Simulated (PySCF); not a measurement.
**Isomerisation enthalpies of C4H8O**

**Measured values to compare with.**

CRC Handbook of Chemistry and Physics lists, for the gas at 298.15 K: enthalpy of formation of `CCC(C)=O` (2-butanone) -238.5 kJ/mol; enthalpy of formation of `C=COCC` (ethyl vinyl ether) -140.8 kJ/mol.

The runs below try to reproduce these values; the comparison stands at the end.

Differences of these values give the isomerisation enthalpies. Geometries: PBE0-D3(BJ)/def2-SVP; runs in PySCF, gas phase, with a dispersion term only where the level names one. Total electronic energies (Eh):

```tsv
SMILES	PBE0-D3(BJ)/def2-SVP	PBE0/pcSseg-1
CCC(C)=O	-232.03282	-232.16830
C=COCC	-231.99417	-232.12936
```

Geometry of `CCC(C)=O` (Å):
```
atom  x, y, z in Å
C1    -1.8214   -0.1245    0.8404
C2    -0.4456   -0.5546    0.3742
C3     0.4901    0.6064    0.1007
C4     1.8957    0.2521   -0.3218
O5     0.1288    1.7533    0.2127
H6    -2.4640   -0.9952    1.0360
H7    -1.7545    0.4719    1.7616
H8    -2.3113    0.5066    0.0854
H9    -0.5025   -1.1554   -0.5520
H10    0.0444   -1.2192    1.1082
H11    2.3902   -0.3510    0.4561
H12    1.8796   -0.3595   -1.2378
H13    2.4708    1.1691   -0.4995
```

Geometry of `C=COCC` (Å):
```
atom  x, y, z in Å
C1     2.1956    0.0099   -0.4129
C2     1.4402    0.7053    0.4458
O3     0.1145    0.6344    0.6312
C4    -0.6121   -0.2740   -0.1637
C5    -2.0689   -0.1799    0.2147
H6     1.7943   -0.7364   -1.0998
H7     3.2702    0.1930   -0.4337
H8     1.8783    1.4473    1.1209
H9    -0.4614   -0.0334   -1.2333
H10   -0.2246   -1.2984   -0.0048
H11   -2.6664   -0.8819   -0.3849
H12   -2.2098   -0.4232    1.2780
H13   -2.4500    0.8373    0.0424
```

Zero-point and thermal terms are left out, so the computed numbers are electronic energies.

**Comparison with experiment**

Relative to `CCC(C)=O`, the lowest by measurement, in kJ/mol (measured: enthalpies at 298.15 K; computed: electronic energies):

```csv
SMILES,measured,PBE0-D3(BJ)/def2-SVP,PBE0/pcSseg-1
CCC(C)=O,0.0,0.0,0.0
C=COCC,97.7,101.5,102.2
```

Measured values: -238.5 kJ/mol (298.15 K; CRC Handbook of Chemistry and Physics) for the first row; the others come from the same table. Unsigned miss: PBE0-D3(BJ)/def2-SVP 3.8, PBE0/pcSseg-1 4.5 kJ/mol. One conformer stands for `CCC(C)=O` and `C=COCC`, not necessarily the lowest, while the measurement averages over conformers. Where a level misses, the cause wasn't examined.

Wall times with 13 atoms in the input: PBE0/pcSseg-1 NMR shielding (2 runs), 7 to 7.2 s each; PBE0-D3(BJ)/def2-SVP geometry optimisation (2 runs), 23 to 30 s each. They ran on one thread (processor not recorded). Each time covers all that its run computed.
